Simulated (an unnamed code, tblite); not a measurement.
**The cluster Zr₂O₂+: spin states and exact exchange**

Is the doublet the ground state of the cluster Zr₂O₂+? Other spin states are computed and compared level by level.

Computed with the unnamed code, Gaussian basis. Level: as each input shows.

Levels to be run: quartet, relaxed (GFN1-xTB, GFN2-xTB, PBE0-D4/def2-TZVP, PBE-D4/def2-TZVP, r2SCAN-D4/def2-TZVP, BLYP-D4/def2-TZVP, LDA/def2-TZVP, CAM-B3LYP-D4/def2-TZVP, revPBE-D4/def2-TZVP, B97M-V/def2-TZVP, PBE-QIDH/def2-TZVP, r2SCAN0-D4/def2-TZVP, CCSD(T)/def2-TZVP, RPA/def2-TZVP); the doublet's energies come from earlier runs.

5 further runs of the same task are left out: 1 that didn't finish, 4 set aside as unsound or not needed.

### 1 The structure

The doublet was relaxed beforehand with r2SCAN-D4/def2-TZVP. At that level it is the lowest of the isomers that a small search found.

4 atoms, charge 1, spin multiplicity 2.

Atoms are counted from 1 here; the program's logs count them from 0.

Bond lengths: Zr1–O3 1.910 Å, Zr1–O4 1.910 Å, Zr2–O3 1.976 Å, Zr2–O4 1.977 Å. Angles: O3–Zr1–O4 88.0°, O3–Zr2–O4 84.3°, Zr1–O3–Zr2 87.0°, Zr1–O4–Zr2 86.9°.

Zr takes a core potential in the def2 sets. No spin-orbit coupling is included. The ion is computed in the gas phase, without counter-ions or solvent.

### 2 Relaxing the quartet

The input, in.yaml:

```yaml
crystal:
  periodic: [false, false, false]
  atoms:
    - {symbol: Zr, position_ang: [-1.091047, 0.767576, -0.043232]}
    - {symbol: Zr, position_ang: [0.820163, -1.099025, -0.173833]}
    - {symbol: O, position_ang: [-0.240264, -0.302088, 1.291360]}
    - {symbol: O, position_ang: [0.511148, 0.633537, -1.074294]}
basis:
  gaussian: {orbitals: def2-TZVP}
total_charge: 1
magnetization: {spin_polarized: true, initial_magnetization: 3}
hamiltonian: {xc: r2scan, dispersion: d4}
scf: {lower_state_search: "off"}
output: {orbitals: {seedname: orbitals}}
relax: {f_tol: 0.02, max_steps: 100}
```

Command:

```console
$ dft run in.yaml --threads 2 --pin off --events-out ev --progress --plain --max-ram 4352MiB
```

Log, shortened:

```text
Functional definition: r2SCAN
  name "r2SCAN"
  cite "Furness, Kaplan, Ning, Perdew & Sun, J. Phys. Chem. Lett. 11, 8208 (2020) doi:10.1021/acs.jpclett.0c02405"
  cite "Furness, Kaplan, Ning, Perdew & Sun, J. Phys. Chem. Lett. 11, 9248 (2020) doi:10.1021/acs.jpclett.0c03077"
  parent r2scan
[...]
944 factors; their error is unknown
[...]
mean field -6652.06426407 eV, -244.4588527734 hartree, gradient 2.5e-6 eV, S^2 3.760093; 0 other end points of the search recorded, 0 dependent functions left out
[...]
reference -6652.06429616 eV, -244.4588539526 hartree; 21, 18 occupied and 121, 124 virtual orbitals, 944 factors
relax step   1: F+E_penalty+E_count = -6652.08898100 eV  Δ(F+E_penalty+E_count) = +0.000e0 eV  max|allowed force component| = 1.119e0 eV/Å  Δτ_max = 0.0000 Å  (64 SCF iters, accepted)
[...]
relax step   6: F+E_penalty+E_count = -6652.17168022 eV  Δ(F+E_penalty+E_count) = +3.274e-4 eV  max|allowed force component| = 4.521e-2 eV/Å  Δτ_max = 0.0098 Å  (28 SCF iters, rejected (line search))
[...]
relax step   7: F+E_penalty+E_count = -6652.17230948 eV  Δ(F+E_penalty+E_count) = -3.019e-4 eV  max|allowed force component| = 1.047e-2 eV/Å  Δτ_max = 0.0035 Å  (29 SCF iters, accepted)
Total energy: -6652.17234196 eV, -244.4628245627 hartree
Atom 0 at    -1.106085     0.842551    -0.018292 Å, force     0.007324    -0.003928     0.001029 eV/Å
Atom 1 at     0.869773    -1.074409    -0.148467 Å, force    -0.001232     0.002999     0.000557 eV/Å
Atom 2 at    -0.258077    -0.352385     1.267666 Å, force    -0.000134     0.004452    -0.010469 eV/Å
Atom 3 at     0.494389     0.584243    -1.100906 Å, force    -0.005958    -0.003522     0.008883 eV/Å
Dipole moment:    -0.067781    -0.066881    -0.047981 e Å
Checks for a lower state left out: stability, starts, cluster_reference, orbital_swaps, neighbouring_geometries, increment
```

Wall time 51 s (2 threads of Arm Neoverse V1, shared host).

Relaxation path:

```csv
step,energy from step 1 (eV),largest force component (eV/Å)
1,0.0000,1.1192
2,-0.0639,0.6136
3,-0.0775,0.2507
4,-0.0816,0.1489
5,-0.0830,0.0514
6,-0.0827,0.0452
7,-0.0833,0.0105
```

Close pairs (by a distance rule), those that changed most:

```csv
bond,before (Å),after (Å),change (Å)
Zr1–Zr2,2.675,2.756,+0.081
Zr1–O4,1.910,1.949,+0.039
Zr1–O3,1.910,1.950,+0.039
Zr2–O4,1.977,1.949,-0.028
Zr2–O3,1.976,1.949,-0.027
```

### 3 Quartet, first pass, PBE0-D4/def2-SVP

start.molden holds the orbitals of an earlier run on this state, given as this run's starting guess.

The input, in.yaml:

```yaml
crystal:
  periodic: [false, false, false]
  atoms:
    - {symbol: Zr, position_ang: [-1.106085, 0.842551, -0.018292]}
    - {symbol: Zr, position_ang: [0.869773, -1.074409, -0.148467]}
    - {symbol: O, position_ang: [-0.258077, -0.352385, 1.267666]}
    - {symbol: O, position_ang: [0.494389, 0.584243, -1.100906]}
basis:
  gaussian: {orbitals: def2-SVP, initial_orbitals: start.molden}
total_charge: 1
magnetization: {spin_polarized: true, initial_magnetization: 3}
hamiltonian: {xc: pbe0, dispersion: d4}
output: {orbitals: {seedname: orbitals}}
```

Launched as before.

Log, shortened:

```text
Functional definition: PBE0
  name "PBE0"
  cite "Adamo & Barone, J. Chem. Phys. 110, 6158 (1999) doi:10.1063/1.478522"
  cite "Perdew, Burke & Ernzerhof, Phys. Rev. Lett. 77, 3865 (1996) doi:10.1103/PhysRevLett.77.3865"
  parent pbe
[...]
912 factors; integrals over basis functions are off by at most 6.7e-4 eV
[...]
mean field -6641.90071499 eV, -244.0853492340 hartree, gradient 1.6e-5 eV, S^2 3.758060; 7 other end points of the search recorded, 0 dependent functions left out
reference -6641.90075571 eV, -244.0853507302 hartree; 21, 18 occupied and 69, 72 virtual orbitals, 912 factors
Total energy: -6642.01429413 eV, -244.0895231904 hartree
```

Run time: 10 s. Hardware: 2 threads of Arm Neoverse V1, shared host.

Report: HOMO -8.87 eV, LUMO -6.82 eV (over both spins); ⟨S²⟩ 3.758 (pure: 3.75).

### 4 Quartet, GFN1-xTB

Tight binding, by tblite at 300 K electronic temperature and without a spin-polarisation term:

```python
tblite.interface.Calculator('GFN1-xTB', numbers, positions, charge=1, uhf=3).singlepoint()
```

Energy -317.5732 eV.

### 5 Quartet, GFN2-xTB

Tight binding, by tblite at 300 K electronic temperature and without a spin-polarisation term:

```python
tblite.interface.Calculator('GFN2-xTB', numbers, positions, charge=1, uhf=3).singlepoint()
```

Energy -289.4647 eV.

### 6 Quartet, PBE0-D4/def2-TZVP

Changes to in.yaml since step 3:

```diff
@@ -8,3 +8,3 @@
 basis:
-  gaussian: {orbitals: def2-SVP, initial_orbitals: start.molden}
+  gaussian: {orbitals: def2-TZVP, initial_orbitals: start.molden}
 total_charge: 1
@@ -12,2 +12,3 @@
 hamiltonian: {xc: pbe0, dispersion: d4}
+scf: {omitted_lower_state_checks: [starts]}
 output: {orbitals: {seedname: orbitals}}
```

The command is unchanged.

Log:

```text
Functional definition: PBE0
  name "PBE0"
  cite "Adamo & Barone, J. Chem. Phys. 110, 6158 (1999) doi:10.1063/1.478522"
  cite "Perdew, Burke & Ernzerhof, Phys. Rev. Lett. 77, 3865 (1996) doi:10.1103/PhysRevLett.77.3865"
  parent pbe
  parameter a = 0.25
  parameter kappa = 0.804
  parameter beta = 0.06672455060314922
  exchange = (1 - a)*pbe_x(kappa = kappa, mu = beta*pi^2/3) + a*exact_x
  correlation = pbe_c(beta = beta)
these checks for a lower state are left out or cut short: starts
1100 factors; their error is unknown
mean field evaluation 1: about -6645.4037 eV, gradient 8.9e1 eV
mean field evaluation 2: about -6647.3700 eV, gradient 2.0e0 eV
mean field evaluation 4: about -6647.4476 eV, gradient 1.1e-1 eV
mean field evaluation 8: about -6647.4477 eV, gradient 2.1e-5 eV
mean field -6647.44767968 eV, -244.2891964265 hartree, gradient 1.2e-5 eV, S^2 3.758453; 0 other end points of the search recorded, 0 dependent functions left out
reference -6647.44773153 eV, -244.2891983320 hartree; 21, 18 occupied and 121, 124 virtual orbitals, 1100 factors
Total energy: -6647.56126996 eV, -244.2933707921 hartree
Checks for a lower state left out: starts
```

Wall time 7.5 s (2 threads of Arm Neoverse V1, shared host).

From the report: HOMO -8.91 eV, LUMO -6.80 eV (over both spins); ⟨S²⟩ 3.758 (pure: 3.75).

### 7 Quartet, PBE-D4/def2-TZVP

Changes to in.yaml since step 6:

```diff
@@ -11,3 +11,3 @@
 magnetization: {spin_polarized: true, initial_magnetization: 3}
-hamiltonian: {xc: pbe0, dispersion: d4}
+hamiltonian: {xc: pbe, dispersion: d4}
 scf: {omitted_lower_state_checks: [starts]}
```

Launched as before.

Log:

```text
Functional definition: PBE
  name "PBE"
  cite "Perdew, Burke & Ernzerhof, Phys. Rev. Lett. 77, 3865 (1996) doi:10.1103/PhysRevLett.77.3865"
  parent pbe
  parameter kappa = 0.804
  parameter beta = 0.06672455060314922
  exchange = pbe_x(kappa = kappa, mu = beta*pi^2/3)
  correlation = pbe_c(beta = beta)
these checks for a lower state are left out or cut short: starts
944 factors; their error is unknown
mean field evaluation 1: about -6649.2800 eV, gradient 5.9e0 eV
mean field evaluation 2: about -6649.4323 eV, gradient 1.7e-1 eV
mean field evaluation 4: about -6649.4318 eV, gradient 4.0e-3 eV
mean field evaluation 8: about -6649.4318 eV, gradient 4.4e-5 eV
mean field -6649.43182344 eV, -244.3621123648 hartree, gradient 5.9e-6 eV, S^2 3.755815; 0 other end points of the search recorded, 0 dependent functions left out
reference -6649.43189021 eV, -244.3621148186 hartree; 21, 18 occupied and 121, 124 virtual orbitals, 944 factors
Total energy: -6649.56746261 eV, -244.3670970123 hartree
Checks for a lower state left out: starts
```

Run time: 5 s. Hardware: 2 threads of Arm Neoverse V1, shared host.

HOMO -8.18 eV, LUMO -7.89 eV (over both spins); ⟨S²⟩ 3.756 (pure: 3.75).

### 8 Quartet, r2SCAN-D4/def2-TZVP

Changes to in.yaml since step 7:

```diff
@@ -11,3 +11,3 @@
 magnetization: {spin_polarized: true, initial_magnetization: 3}
-hamiltonian: {xc: pbe, dispersion: d4}
+hamiltonian: {xc: r2scan, dispersion: d4}
 scf: {omitted_lower_state_checks: [starts]}
```

Same command.

Log:

```text
Functional definition: r2SCAN
  name "r2SCAN"
  cite "Furness, Kaplan, Ning, Perdew & Sun, J. Phys. Chem. Lett. 11, 8208 (2020) doi:10.1021/acs.jpclett.0c02405"
  cite "Furness, Kaplan, Ning, Perdew & Sun, J. Phys. Chem. Lett. 11, 9248 (2020) doi:10.1021/acs.jpclett.0c03077"
  parent r2scan
  parameter k0 = 0.174
  parameter k1 = 0.065
  parameter a1 = 4.9479
  exchange = r2scan_x(k0 = k0, k1 = k1, a1 = a1)
  correlation = r2scan_c
these checks for a lower state are left out or cut short: starts
944 factors; their error is unknown
mean field evaluation 1: about -6652.0938 eV, gradient 3.2e0 eV
mean field evaluation 2: about -6652.1490 eV, gradient 7.6e-2 eV
mean field evaluation 4: about -6652.1475 eV, gradient 2.1e-3 eV
mean field evaluation 8: about -6652.1475 eV, gradient 3.8e-5 eV
mean field -6652.14751623 eV, -244.4619122340 hartree, gradient 5.8e-6 eV, S^2 3.759275; 0 other end points of the search recorded, 0 dependent functions left out
reference -6652.14754871 eV, -244.4619134276 hartree; 21, 18 occupied and 121, 124 virtual orbitals, 944 factors
Total energy: -6652.17234200 eV, -244.4628245643 hartree
Checks for a lower state left out: starts
```

It took 13 s on 2 threads of Arm Neoverse V1, shared host.

HOMO -8.22 eV, LUMO -7.34 eV (over both spins); ⟨S²⟩ 3.759 (pure: 3.75).

### 9 Quartet, BLYP-D4/def2-TZVP

Changes to in.yaml since step 8:

```diff
@@ -11,3 +11,3 @@
 magnetization: {spin_polarized: true, initial_magnetization: 3}
-hamiltonian: {xc: r2scan, dispersion: d4}
+hamiltonian: {xc: {name: BLYP}, dispersion: d4}
 scf: {omitted_lower_state_checks: [starts]}
```

Same command.

Log:

```text
Functional definition: BLYP
  name "BLYP"
  cite "Becke, Phys. Rev. A 38, 3098 (1988) doi:10.1103/PhysRevA.38.3098"
  cite "Lee, Yang & Parr, Phys. Rev. B 37, 785 (1988) doi:10.1103/PhysRevB.37.785"
  parameter beta = 0.0042
  parameter a = 0.04918
  parameter b = 0.132
  parameter c = 0.2533
  parameter d = 0.349
  exchange = b88_x(beta = beta)
  correlation = lyp_c(a = a, b = b, c = c, d = d)
these checks for a lower state are left out or cut short: starts
944 factors; their error is unknown
mean field evaluation 1: about -6650.7006 eV, gradient 8.9e0 eV
mean field evaluation 2: about -6650.9458 eV, gradient 2.8e-1 eV
mean field evaluation 4: about -6650.9479 eV, gradient 5.3e-2 eV
mean field evaluation 8: about -6650.9479 eV, gradient 2.2e-5 eV
mean field -6650.94787941 eV, -244.4178263940 hartree, gradient 2.2e-5 eV, S^2 3.753180; 0 other end points of the search recorded, 0 dependent functions left out
reference -6650.94820415 eV, -244.4178383280 hartree; 21, 18 occupied and 121, 124 virtual orbitals, 944 factors
Total energy: -6651.23432949 eV, -244.4283532401 hartree
Checks for a lower state left out: starts
```

Run time: 6 s. Hardware: 2 threads of Arm Neoverse V1, shared host.

HOMO -8.06 eV, LUMO -7.99 eV (over both spins); ⟨S²⟩ 3.753 (pure: 3.75).

[end of part 1 of 2]
